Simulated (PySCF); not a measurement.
H2O, triplet, at the geometry of the source list (a higher spin typed on purpose: for a closed-shell molecule this is an excited state); B3LYP/6-31G* (PySCF).

Here is a job for PySCF.
```python
from pyscf import gto, scf, dft

mol = gto.Mole()
mol.atom = '''
    O     0.00700000    0.37900000   -0.00000000
    H    -0.77590000   -0.17530000   -0.00000000
    H     0.76890000   -0.20370000    0.00000000
'''
mol.basis = '6-31g*'
mol.spin = 2
mol.verbose = 4
mol.build()

mf = dft.UKS(mol)
mf.xc = 'b3lyp'
mf.diis_space = 12
mf.kernel()
```

Output, abridged:

```
PySCF version 2.14.0

[INPUT] verbose = 4
[INPUT] num. atoms = 3
[INPUT] num. electrons = 10
[INPUT] charge = 0
[INPUT] spin (= nelec alpha-beta = 2S) = 2
[INPUT] symmetry False subgroup None
[INPUT] Mole.unit = angstrom
[INPUT] Symbol           X                Y                Z      unit          X                Y                Z       unit  Magmom
[INPUT]  1 O      0.007000000000   0.379000000000   0.000000000000 AA    0.013228082872   0.716206201210   0.000000000000 Bohr   0.0
[INPUT]  2 H     -0.775900000000  -0.175300000000   0.000000000000 AA   -1.466238500050  -0.331268989636   0.000000000000 Bohr   0.0
[INPUT]  3 H      0.768900000000  -0.203700000000   0.000000000000 AA    1.453010417178  -0.384937211574   0.000000000000 Bohr   0.0

nuclear repulsion = 9.16927409405408
number of shells = 10
number of NR pGTOs = 35
number of NR cGTOs = 18
basis = 6-31g*
ecp = {}

******** <class 'pyscf.dft.uks.UKS'> ********
method = UKS
initial guess = minao
damping factor = 0
level_shift factor = 0
DIIS = <class 'pyscf.scf.diis.CDIIS'>
diis_start_cycle = 1
diis_space = 12
diis_damp = 0
SCF conv_tol = 1e-09
SCF conv_tol_grad = None
SCF max_cycles = 50
direct_scf = True
direct_scf_tol = 1e-13
number electrons alpha = 6  beta = 4
XC library pyscf.dft.libxc version 7.1.2
    S. Lehtola, C. Steigemann, M. J. T. Oliveira, and M. A. L. Marques,  SoftwareX 7, 1–5 (2018)
XC functionals = b3lyp
    P. J. Stephens, F. J. Devlin, C. F. Chabalowski, and M. J. Frisch,  J. Phys. Chem. 98, 11623 (1994)
radial grids:
    Treutler-Ahlrichs [JCP 102, 346 (1995); DOI:10.1063/1.469408] (M4) radial grids

becke partition: Becke, JCP 88, 2547 (1988); DOI:10.1063/1.454033
pruning grids: <function nwchem_prune>
grids dens level: 3
symmetrized grids: False
atomic radii adjust function: <function treutler_atomic_radii_adjust>
small_rho_cutoff = 0
Set gradient conv threshold to 3.16228e-05
tot grids = 33704
init E= -76.3406239977826

cycle= 1 E= -76.1170810142682  delta_E= 0.224  |g|= 0.101  |ddm|= 2.99

cycle= 2 E= -76.1202466244162  delta_E= -0.00317  |g|= 0.0641  |ddm|= 0.107

cycle= 3 E= -76.1216589195385  delta_E= -0.00141  |g|= 0.0215  |ddm|= 0.0848

cycle= 4 E= -76.1218372583367  delta_E= -0.000178  |g|= 0.00248  |ddm|= 0.0248

cycle= 5 E= -76.1218401891277  delta_E= -2.93e-06  |g|= 0.000308  |ddm|= 0.00402

cycle= 6 E= -76.1218402927935  delta_E= -1.04e-07  |g|= 4.28e-05  |ddm|= 0.000609

cycle= 7 E= -76.1218402951159  delta_E= -2.32e-09  |g|= 4.7e-06  |ddm|= 8.96e-05

cycle= 8 E= -76.1218402951354  delta_E= -1.95e-11  |g|= 2.08e-06  |ddm|= 2.21e-05

Extra cycle  E= -76.1218402951366  delta_E= -1.17e-12  |g|= 1.65e-06  |ddm|= 1.87e-05
converged SCF energy = -76.1218402951366  <S^2> = 2.0015715  2S+1 = 3.0010475
```
